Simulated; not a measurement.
# MgNaH (singlet): SPW92, PBE, r2SCAN, B97M-V over a scan of the scale of all distances, cc-pVTZ, part 2 of 3

Gaussian basis; cc-pVTZ, all electrons in the functionals.

## (18) r2SCAN, 0.877

File in.yaml:

```yaml
crystal:
  periodic: [false, false, false]
  atoms:
    - {symbol: Na, position_ang: [0.000000, 0.000000, 2.274236]}
    - {symbol: Mg, position_ang: [0.000000, 0.000000, -0.370883]}
    - {symbol: H, position_ang: [0.000000, 0.000000, -1.903353]}
basis:
  gaussian: {orbitals: cc-pVTZ}
magnetization: {spin_polarized: true, initial_magnetization: 0}
hamiltonian: {xc: {name: r2SCAN}}
output: {forces: true}
```

Run with:

```console
$ dft run in.yaml --threads 1 --pin off --events-out ev --progress --plain --max-ram 2393MiB
```

The log of the run, shortened:

```text
Functional definition: r2SCAN
  name "r2SCAN"
  cite "Furness, Kaplan, Ning, Perdew & Sun, J. Phys. Chem. Lett. 11, 8208 (2020) doi:10.1021/acs.jpclett.0c02405"
  cite "Furness, Kaplan, Ning, Perdew & Sun, J. Phys. Chem. Lett. 11, 9248 (2020) doi:10.1021/acs.jpclett.0c03077"
  parent r2scan
[...]
598 factors; their error is unknown
[...]
reference -9874.28999949 eV, -362.8734644470 hartree; 12, 12 occupied and 70, 70 virtual orbitals, 598 factors
Total energy: -9874.28999949 eV, -362.8734644470 hartree
Atom 0 at     0.000000     0.000000     2.274236 Å, force    -0.000000     0.000000     1.146789 eV/Å
Atom 1 at     0.000000     0.000000    -0.370883 Å, force     0.000000    -0.000000     1.457436 eV/Å
Atom 2 at     0.000000     0.000000    -1.903353 Å, force    -0.000000     0.000000    -2.604225 eV/Å
Dipole moment:    -0.000000     0.000000     0.998986 e Å
```

It took 15 s on 1 thread of Arm Neoverse V2, shared host.

From the report: ⟨S²⟩ of the determinant 0.000 (pure singlet: 0.00).

## (19) r2SCAN, 1.000

File in.yaml:

```yaml
crystal:
  periodic: [false, false, false]
  atoms:
    - {symbol: Na, position_ang: [0.000000, 0.000000, 2.593200]}
    - {symbol: Mg, position_ang: [0.000000, 0.000000, -0.422900]}
    - {symbol: H, position_ang: [0.000000, 0.000000, -2.170300]}
basis:
  gaussian: {orbitals: cc-pVTZ}
hamiltonian: {xc: {name: r2SCAN}}
output: {forces: true}
```

The command is unchanged.

The log of the run, shortened:

```text
Functional definition: r2SCAN
  name "r2SCAN"
  cite "Furness, Kaplan, Ning, Perdew & Sun, J. Phys. Chem. Lett. 11, 8208 (2020) doi:10.1021/acs.jpclett.0c02405"
  cite "Furness, Kaplan, Ning, Perdew & Sun, J. Phys. Chem. Lett. 11, 9248 (2020) doi:10.1021/acs.jpclett.0c03077"
  parent r2scan
[...]
598 factors; their error is unknown
[...]
reference -9874.73083899 eV, -362.8896650000 hartree; 12, 12 occupied and 70, 70 virtual orbitals, 598 factors
Total energy: -9874.73083899 eV, -362.8896650000 hartree
Atom 0 at     0.000000     0.000000     2.593200 Å, force    -0.000000     0.000000     0.035246 eV/Å
Atom 1 at     0.000000     0.000000    -0.422900 Å, force     0.000000    -0.000000    -0.015446 eV/Å
Atom 2 at     0.000000     0.000000    -2.170300 Å, force    -0.000000     0.000000    -0.019800 eV/Å
Dipole moment:     0.000000    -0.000000     1.249218 e Å
```

It took 3.7 s on 1 thread of Arm Neoverse V2, shared host.

## (20) r2SCAN, 1.119

File in.yaml:

```yaml
crystal:
  periodic: [false, false, false]
  atoms:
    - {symbol: Na, position_ang: [0.000000, 0.000000, -2.901791]}
    - {symbol: Mg, position_ang: [0.000000, 0.000000, 0.473225]}
    - {symbol: H, position_ang: [0.000000, 0.000000, 2.428566]}
basis:
  gaussian: {orbitals: cc-pVTZ}
magnetization: {spin_polarized: true, initial_magnetization: 0}
hamiltonian: {xc: {name: r2SCAN}}
```

The command is unchanged.

The log of the run, shortened:

```text
Functional definition: r2SCAN
  name "r2SCAN"
  cite "Furness, Kaplan, Ning, Perdew & Sun, J. Phys. Chem. Lett. 11, 8208 (2020) doi:10.1021/acs.jpclett.0c02405"
  cite "Furness, Kaplan, Ning, Perdew & Sun, J. Phys. Chem. Lett. 11, 9248 (2020) doi:10.1021/acs.jpclett.0c03077"
  parent r2scan
[...]
598 factors; their error is unknown
[...]
mean field -9874.51551299 eV, -362.8817519153 hartree, gradient 5.4e-6 eV, S^2 0.000000; 2 other end points of the search recorded, 0 dependent functions left out
reference -9874.51555122 eV, -362.8817533203 hartree; 12, 12 occupied and 70, 70 virtual orbitals, 598 factors
Total energy: -9874.51555122 eV, -362.8817533203 hartree
```

It took 14 s on 1 thread of Arm Neoverse V2, shared host.

From the report: ⟨S²⟩ of the determinant 0.000 (pure singlet: 0.00).

From 1.000: +5.0 kcal/mol.

## (21) r2SCAN, 1.282

File in.yaml:

```yaml
crystal:
  periodic: [false, false, false]
  atoms:
    - {symbol: Na, position_ang: [0.000000, 0.000000, 3.324482]}
    - {symbol: Mg, position_ang: [0.000000, 0.000000, -0.542158]}
    - {symbol: H, position_ang: [0.000000, 0.000000, -2.782325]}
basis:
  gaussian: {orbitals: cc-pVTZ}
magnetization: {spin_polarized: true, initial_magnetization: 0}
hamiltonian: {xc: {name: r2SCAN}}
```

The command is unchanged.

The log of the run, shortened:

```text
Functional definition: r2SCAN
  name "r2SCAN"
  cite "Furness, Kaplan, Ning, Perdew & Sun, J. Phys. Chem. Lett. 11, 8208 (2020) doi:10.1021/acs.jpclett.0c02405"
  cite "Furness, Kaplan, Ning, Perdew & Sun, J. Phys. Chem. Lett. 11, 9248 (2020) doi:10.1021/acs.jpclett.0c03077"
  parent r2scan
[...]
598 factors; their error is unknown
[...]
mean field -9873.84642647 eV, -362.8571634393 hartree, gradient 1.7e-5 eV, S^2 0.198635; 5 other end points of the search recorded, 0 dependent functions left out
reference -9873.84646551 eV, -362.8571648741 hartree; 12, 12 occupied and 70, 70 virtual orbitals, 598 factors
Total energy: -9873.84646551 eV, -362.8571648741 hartree
```

It took 28 s on 1 thread of Arm Neoverse V2, shared host.

From the report: ⟨S²⟩ of the determinant 0.199 (pure singlet: 0.00).

From 1.000: +20.4 kcal/mol.

## (22) r2SCAN, 1.483

File in.yaml:

```yaml
crystal:
  periodic: [false, false, false]
  atoms:
    - {symbol: Na, position_ang: [0.000000, 0.000000, 3.845716]}
    - {symbol: Mg, position_ang: [0.000000, 0.000000, -0.627161]}
    - {symbol: H, position_ang: [0.000000, 0.000000, -3.218555]}
basis:
  gaussian: {orbitals: cc-pVTZ}
magnetization: {spin_polarized: true, initial_magnetization: 0}
hamiltonian: {xc: {name: r2SCAN}}
```

Same command.

The log of the run, shortened:

```text
Functional definition: r2SCAN
  name "r2SCAN"
  cite "Furness, Kaplan, Ning, Perdew & Sun, J. Phys. Chem. Lett. 11, 8208 (2020) doi:10.1021/acs.jpclett.0c02405"
  cite "Furness, Kaplan, Ning, Perdew & Sun, J. Phys. Chem. Lett. 11, 9248 (2020) doi:10.1021/acs.jpclett.0c03077"
  parent r2scan
[...]
598 factors; their error is unknown
[...]
mean field -9873.08018202 eV, -362.8290044753 hartree, gradient 2.5e-5 eV, S^2 0.636097; 6 other end points of the search recorded, 0 dependent functions left out
reference -9873.08022232 eV, -362.8290059560 hartree; 12, 12 occupied and 70, 70 virtual orbitals, 598 factors
Total energy: -9873.08022232 eV, -362.8290059560 hartree
```

It took 26 s on 1 thread of Arm Neoverse V2, shared host.

From the report: ⟨S²⟩ of the determinant 0.636 (pure singlet: 0.00). The determinant is far from a pure spin state, so its energy mixes those of several spin states (harmless only where they are near-degenerate, as at dissociation).

From 1.000: +38.1 kcal/mol.

## (23) r2SCAN, 1.736

File in.yaml:

```yaml
crystal:
  periodic: [false, false, false]
  atoms:
    - {symbol: Na, position_ang: [0.000000, 0.000000, 4.501795]}
    - {symbol: Mg, position_ang: [0.000000, 0.000000, -0.734154]}
    - {symbol: H, position_ang: [0.000000, 0.000000, -3.767641]}
basis:
  gaussian: {orbitals: cc-pVTZ}
magnetization: {spin_polarized: true, initial_magnetization: 0}
hamiltonian: {xc: {name: r2SCAN}}
```

Launched as before.

The log of the run, shortened:

```text
Functional definition: r2SCAN
  name "r2SCAN"
  cite "Furness, Kaplan, Ning, Perdew & Sun, J. Phys. Chem. Lett. 11, 8208 (2020) doi:10.1021/acs.jpclett.0c02405"
  cite "Furness, Kaplan, Ning, Perdew & Sun, J. Phys. Chem. Lett. 11, 9248 (2020) doi:10.1021/acs.jpclett.0c03077"
  parent r2scan
[...]
598 factors; their error is unknown
[...]
mean field -9872.49973191 eV, -362.8076733270 hartree, gradient 2.7e-5 eV, S^2 0.897843; 5 other end points of the search recorded, 0 dependent functions left out
reference -9872.49977218 eV, -362.8076748070 hartree; 12, 12 occupied and 70, 70 virtual orbitals, 598 factors
Total energy: -9872.49977218 eV, -362.8076748070 hartree
```

It took 20 s on 1 thread of Arm Neoverse V2, shared host.

From the report: ⟨S²⟩ of the determinant 0.898 (pure singlet: 0.00). The determinant is far from a pure spin state, so its energy mixes those of several spin states (harmless only where they are near-degenerate, as at dissociation).

From 1.000: +51.4 kcal/mol.

## (24) r2SCAN, 2.013

File in.yaml:

```yaml
crystal:
  periodic: [false, false, false]
  atoms:
    - {symbol: Na, position_ang: [0.000000, 0.000000, 5.220112]}
    - {symbol: Mg, position_ang: [0.000000, 0.000000, -0.851298]}
    - {symbol: H, position_ang: [0.000000, 0.000000, -4.368814]}
basis:
  gaussian: {orbitals: cc-pVTZ}
magnetization: {spin_polarized: true, initial_magnetization: 0}
hamiltonian: {xc: {name: r2SCAN}}
output: {forces: true}
```

The command is unchanged.

The log of the run:

```text
Functional definition: r2SCAN
  name "r2SCAN"
  cite "Furness, Kaplan, Ning, Perdew & Sun, J. Phys. Chem. Lett. 11, 8208 (2020) doi:10.1021/acs.jpclett.0c02405"
  cite "Furness, Kaplan, Ning, Perdew & Sun, J. Phys. Chem. Lett. 11, 9248 (2020) doi:10.1021/acs.jpclett.0c03077"
  parent r2scan
  parameter k0 = 0.174
  parameter k1 = 0.065
  parameter a1 = 4.9479
  exchange = r2scan_x(k0 = k0, k1 = k1, a1 = a1)
  correlation = r2scan_c
598 factors; their error is unknown
mean field evaluation 1: about -9867.3716 eV, gradient 1.2e1 eV
mean field evaluation 2: about -9854.8247 eV, gradient 1.4e1 eV
mean field evaluation 4: about -9862.1467 eV, gradient 1.4e1 eV
mean field evaluation 8: about -9868.5396 eV, gradient 1.2e1 eV
mean field evaluation 16: about -9871.4253 eV, gradient 1.5e-3 eV
mean field evaluation 32: about -9872.2220 eV, gradient 3.3e-1 eV
mean field evaluation 64: about -9871.9965 eV, gradient 1.5e0 eV
mean field -9872.20180047 eV, -362.7967245487 hartree, gradient 1.4e-5 eV, S^2 0.969689; 7 other end points of the search recorded, 0 dependent functions left out
the calculation of the forces begins
reference -9872.20184204 eV, -362.7967260761 hartree; 12, 12 occupied and 70, 70 virtual orbitals, 598 factors
Total energy: -9872.20184204 eV, -362.7967260761 hartree
Atom 0 at     0.000000     0.000000     5.220112 Å, force    -0.000000     0.000000    -0.058657 eV/Å
Atom 1 at     0.000000     0.000000    -0.851298 Å, force     0.000000    -0.000000    -0.218102 eV/Å
Atom 2 at     0.000000     0.000000    -4.368814 Å, force    -0.000000     0.000000     0.276759 eV/Å
Dipole moment:     0.000000    -0.000000     0.792300 e Å
```

Wall time 21 s (1 thread of Arm Neoverse V2, shared host).

From the report: ⟨S²⟩ of the determinant 0.970 (pure singlet: 0.00). The determinant is far from a pure spin state, so its energy mixes those of several spin states (harmless only where they are near-degenerate, as at dissociation).

From 1.000: +58.3 kcal/mol.

## (25) r2SCAN, 2.436

File in.yaml:

```yaml
crystal:
  periodic: [false, false, false]
  atoms:
    - {symbol: Na, position_ang: [0.000000, 0.000000, 6.317035]}
    - {symbol: Mg, position_ang: [0.000000, 0.000000, -1.030184]}
    - {symbol: H, position_ang: [0.000000, 0.000000, -5.286851]}
basis:
  gaussian: {orbitals: cc-pVTZ}
magnetization: {spin_polarized: true, initial_magnetization: 0}
hamiltonian: {xc: {name: r2SCAN}}
output: {forces: true}
```

Same command.

The log of the run:

```text
Functional definition: r2SCAN
  name "r2SCAN"
  cite "Furness, Kaplan, Ning, Perdew & Sun, J. Phys. Chem. Lett. 11, 8208 (2020) doi:10.1021/acs.jpclett.0c02405"
  cite "Furness, Kaplan, Ning, Perdew & Sun, J. Phys. Chem. Lett. 11, 9248 (2020) doi:10.1021/acs.jpclett.0c03077"
  parent r2scan
  parameter k0 = 0.174
  parameter k1 = 0.065
  parameter a1 = 4.9479
  exchange = r2scan_x(k0 = k0, k1 = k1, a1 = a1)
  correlation = r2scan_c
598 factors; their error is unknown
mean field evaluation 1: about -9866.7661 eV, gradient 1.2e1 eV
mean field evaluation 2: about -9856.3287 eV, gradient 1.2e1 eV
mean field evaluation 4: about -9858.8130 eV, gradient 7.4e0 eV
mean field evaluation 8: about -9868.3591 eV, gradient 6.0e0 eV
mean field evaluation 16: about -9871.0716 eV, gradient 1.6e-5 eV
mean field evaluation 32: about -9872.0714 eV, gradient 1.6e-1 eV
mean field evaluation 64: about -9867.4632 eV, gradient 9.1e0 eV
mean field -9872.05405112 eV, -362.7912948602 hartree, gradient 2.1e-5 eV, S^2 0.965277; 8 other end points of the search recorded, 0 dependent functions left out
the calculation of the forces begins
reference -9872.05409712 eV, -362.7912965505 hartree; 12, 12 occupied and 70, 70 virtual orbitals, 598 factors
Total energy: -9872.05409712 eV, -362.7912965505 hartree
Atom 0 at     0.000000     0.000000     6.317035 Å, force    -0.000000    -0.000000    -0.010229 eV/Å
Atom 1 at     0.000000     0.000000    -1.030184 Å, force     0.000000    -0.000000    -0.053690 eV/Å
Atom 2 at     0.000000     0.000000    -5.286851 Å, force    -0.000000     0.000000     0.063919 eV/Å
Dipole moment:    -0.000000     0.000000     0.541365 e Å
```

It took 21 s on 1 thread of Arm Neoverse V2, shared host.

From the report: ⟨S²⟩ of the determinant 0.965 (pure singlet: 0.00). The determinant is far from a pure spin state, so its energy mixes those of several spin states (harmless only where they are near-degenerate, as at dissociation).

From 1.000: +61.7 kcal/mol.

## (26) B97M-V, 0.877

File in.yaml:

```yaml
crystal:
  periodic: [false, false, false]
  atoms:
    - {symbol: Na, position_ang: [0.000000, 0.000000, 2.274236]}
    - {symbol: Mg, position_ang: [0.000000, 0.000000, -0.370883]}
    - {symbol: H, position_ang: [0.000000, 0.000000, -1.903353]}
basis:
  gaussian: {orbitals: cc-pVTZ}
magnetization: {spin_polarized: true, initial_magnetization: 0}
hamiltonian: {xc: {name: B97M-V}}
```

Same command.

The log of the run, shortened:

```text
Functional definition: B97M-V
  name "B97M-V"
  cite "Mardirossian & Head-Gordon, J. Chem. Phys. 142, 074111 (2015) doi:10.1063/1.4907719"
  cite "Becke, J. Chem. Phys. 107, 8554 (1997) doi:10.1063/1.475007"
  cite "Vydrov & Van Voorhis, J. Chem. Phys. 133, 244103 (2010) doi:10.1063/1.3521275"
  # Of w^i u^j: cxij and so on, Table III.
[...]
  gx(w, u) = cx00 + cx01*u + cx02*u^2 + (cx10 + cx11*u)*w
[...]
  gos(w, u) = cos00 + cos01*u + cos03*u^3 + cos10*w + cos32*w^3*u^2
[...]
      + integral(e_c_pw_mod_opposite_spin*gos(b97_w_opposite, b97_u_opposite)) + vv10(b, c)
598 factors; their error is unknown
[...]
mean field -9874.00068530 eV, -362.8628323469 hartree, gradient 6.2e-5 eV, S^2 0.000000; 0 other end points of the search recorded, 0 dependent functions left out
reference -9874.00075986 eV, -362.8628350868 hartree; 12, 12 occupied and 70, 70 virtual orbitals, 598 factors
Total energy: -9874.00075986 eV, -362.8628350868 hartree
```

It took 10 s on 1 thread of Arm Neoverse V2, shared host; peak memory 0.29 GiB.

From the report: ⟨S²⟩ of the determinant 0.000 (pure singlet: 0.00).

## (27) B97M-V, 1.000

File in.yaml:

```yaml
crystal:
  periodic: [false, false, false]
  atoms:
    - {symbol: Na, position_ang: [0.000000, 0.000000, 2.593200]}
    - {symbol: Mg, position_ang: [0.000000, 0.000000, -0.422900]}
    - {symbol: H, position_ang: [0.000000, 0.000000, -2.170300]}
basis:
  gaussian: {orbitals: cc-pVTZ}
hamiltonian: {xc: {name: B97M-V}}
```

The command is unchanged.

The log of the run, shortened:

```text
Functional definition: B97M-V
  name "B97M-V"
  cite "Mardirossian & Head-Gordon, J. Chem. Phys. 142, 074111 (2015) doi:10.1063/1.4907719"
  cite "Becke, J. Chem. Phys. 107, 8554 (1997) doi:10.1063/1.475007"
  cite "Vydrov & Van Voorhis, J. Chem. Phys. 133, 244103 (2010) doi:10.1063/1.3521275"
  # Of w^i u^j: cxij and so on, Table III.
[...]
  gx(w, u) = cx00 + cx01*u + cx02*u^2 + (cx10 + cx11*u)*w
[...]
  gos(w, u) = cos00 + cos01*u + cos03*u^3 + cos10*w + cos32*w^3*u^2
[...]
      + integral(e_c_pw_mod_opposite_spin*gos(b97_w_opposite, b97_u_opposite)) + vv10(b, c)
598 factors; their error is unknown
[...]
mean field -9874.39557513 eV, -362.8773442802 hartree, gradient 9.2e-6 eV, S^2 0.000000; 0 other end points of the search recorded, 0 dependent functions left out
reference -9874.39564838 eV, -362.8773469723 hartree; 12, 12 occupied and 70, 70 virtual orbitals, 598 factors
Total energy: -9874.39564838 eV, -362.8773469723 hartree
```

It took 6 s on 1 thread of Arm Neoverse V2, shared host.

## (28) B97M-V, 1.119

File in.yaml:

```yaml
crystal:
  periodic: [false, false, false]
  atoms:
    - {symbol: Na, position_ang: [0.000000, 0.000000, -2.901791]}
    - {symbol: Mg, position_ang: [0.000000, 0.000000, 0.473225]}
    - {symbol: H, position_ang: [0.000000, 0.000000, 2.428566]}
basis:
  gaussian: {orbitals: cc-pVTZ}
magnetization: {spin_polarized: true, initial_magnetization: 0}
hamiltonian: {xc: {name: B97M-V}}
```

Launched as before.

The log of the run:

```text
Functional definition: B97M-V
  name "B97M-V"
  cite "Mardirossian & Head-Gordon, J. Chem. Phys. 142, 074111 (2015) doi:10.1063/1.4907719"
  cite "Becke, J. Chem. Phys. 107, 8554 (1997) doi:10.1063/1.475007"
  cite "Vydrov & Van Voorhis, J. Chem. Phys. 133, 244103 (2010) doi:10.1063/1.3521275"
  # Of w^i u^j: cxij and so on, Table III.
  parameter cx00 = 1.000
  parameter cx01 = 1.308
  parameter cx02 = 1.901
  parameter cx10 = 0.416
  parameter cx11 = 3.070
  parameter css00 = 1.000
  parameter css02 = -1.855
  parameter css10 = -5.668
  parameter css32 = -20.497
  parameter css42 = -20.364
  parameter cos00 = 1.000
  parameter cos01 = 1.573
  parameter cos03 = -6.298
  parameter cos10 = 2.535
  parameter cos32 = -6.427
  parameter b = 6.0
  parameter c = 0.01
  gx(w, u) = cx00 + cx01*u + cx02*u^2 + (cx10 + cx11*u)*w
  gss(w, u) = css00 + css02*u^2 + css10*w + (css32*w^3 + css42*w^4)*u^2
  gos(w, u) = cos00 + cos01*u + cos03*u^3 + cos10*w + cos32*w^3*u^2
  exchange = spin_sum(e_x_unif_s*gx(b97_w, b97_u_x))
  correlation = spin_sum(e_c_pw_mod_same_spin*gss(b97_w, b97_u_same))
      + integral(e_c_pw_mod_opposite_spin*gos(b97_w_opposite, b97_u_opposite)) + vv10(b, c)
598 factors; their error is unknown
mean field evaluation 1: about -9872.7297 eV, gradient 9.0e0 eV
mean field evaluation 2: about -9862.1572 eV, gradient 2.0e1 eV
mean field evaluation 4: about -9874.0890 eV, gradient 1.9e0 eV
mean field evaluation 8: about -9874.1763 eV, gradient 1.9e-2 eV
mean field evaluation 16: about -9874.1507 eV, gradient 4.5e-5 eV
mean field -9874.15067736 eV, -362.8683444532 hartree, gradient 7.3e-6 eV, S^2 0.000000; 1 other end points of the search recorded, 0 dependent functions left out
reference -9874.15075054 eV, -362.8683471425 hartree; 12, 12 occupied and 70, 70 virtual orbitals, 598 factors
Total energy: -9874.15075054 eV, -362.8683471425 hartree
```

Wall time 13 s (1 thread of Arm Neoverse V2, shared host); peak memory 0.29 GiB.

From the report: ⟨S²⟩ of the determinant 0.000 (pure singlet: 0.00).

From 1.000: +5.6 kcal/mol.

## (29) B97M-V, 1.282

File in.yaml:

```yaml
crystal:
  periodic: [false, false, false]
  atoms:
    - {symbol: Na, position_ang: [0.000000, 0.000000, 3.324482]}
    - {symbol: Mg, position_ang: [0.000000, 0.000000, -0.542158]}
    - {symbol: H, position_ang: [0.000000, 0.000000, -2.782325]}
basis:
  gaussian: {orbitals: cc-pVTZ}
magnetization: {spin_polarized: true, initial_magnetization: 0}
hamiltonian: {xc: {name: B97M-V}}
```

The command is unchanged.

The log of the run:

```text
Functional definition: B97M-V
  name "B97M-V"
  cite "Mardirossian & Head-Gordon, J. Chem. Phys. 142, 074111 (2015) doi:10.1063/1.4907719"
  cite "Becke, J. Chem. Phys. 107, 8554 (1997) doi:10.1063/1.475007"
  cite "Vydrov & Van Voorhis, J. Chem. Phys. 133, 244103 (2010) doi:10.1063/1.3521275"
  # Of w^i u^j: cxij and so on, Table III.
  parameter cx00 = 1.000
  parameter cx01 = 1.308
  parameter cx02 = 1.901
  parameter cx10 = 0.416
  parameter cx11 = 3.070
  parameter css00 = 1.000
  parameter css02 = -1.855
  parameter css10 = -5.668
  parameter css32 = -20.497
  parameter css42 = -20.364
  parameter cos00 = 1.000
  parameter cos01 = 1.573
  parameter cos03 = -6.298
  parameter cos10 = 2.535
  parameter cos32 = -6.427
  parameter b = 6.0
  parameter c = 0.01
  gx(w, u) = cx00 + cx01*u + cx02*u^2 + (cx10 + cx11*u)*w
  gss(w, u) = css00 + css02*u^2 + css10*w + (css32*w^3 + css42*w^4)*u^2
  gos(w, u) = cos00 + cos01*u + cos03*u^3 + cos10*w + cos32*w^3*u^2
  exchange = spin_sum(e_x_unif_s*gx(b97_w, b97_u_x))
  correlation = spin_sum(e_c_pw_mod_same_spin*gss(b97_w, b97_u_same))
      + integral(e_c_pw_mod_opposite_spin*gos(b97_w_opposite, b97_u_opposite)) + vv10(b, c)
598 factors; their error is unknown
mean field evaluation 1: about -9871.4027 eV, gradient 1.0e1 eV
mean field evaluation 2: about -9854.2219 eV, gradient 1.8e1 eV
mean field evaluation 4: about -9873.1825 eV, gradient 3.8e0 eV
mean field evaluation 8: about -9873.5081 eV, gradient 1.3e-1 eV
mean field evaluation 16: about -9873.4828 eV, gradient 2.1e-5 eV
mean field evaluation 32: about -9873.4546 eV, gradient 8.2e-1 eV
mean field evaluation 64: about -9872.9491 eV, gradient 3.1e0 eV
mean field -9873.48276343 eV, -362.8437990692 hartree, gradient 9.4e-6 eV, S^2 0.000000; 3 other end points of the search recorded, 0 dependent functions left out
reference -9873.48283618 eV, -362.8438017427 hartree; 12, 12 occupied and 70, 70 virtual orbitals, 598 factors
Total energy: -9873.48283618 eV, -362.8438017427 hartree
```

Wall time 47 s (1 thread of Arm Neoverse V2, shared host); peak memory 0.3 GiB.

From the report: ⟨S²⟩ of the determinant 0.000 (pure singlet: 0.00).

From 1.000: +21.0 kcal/mol.

[end of part 2 of 3]
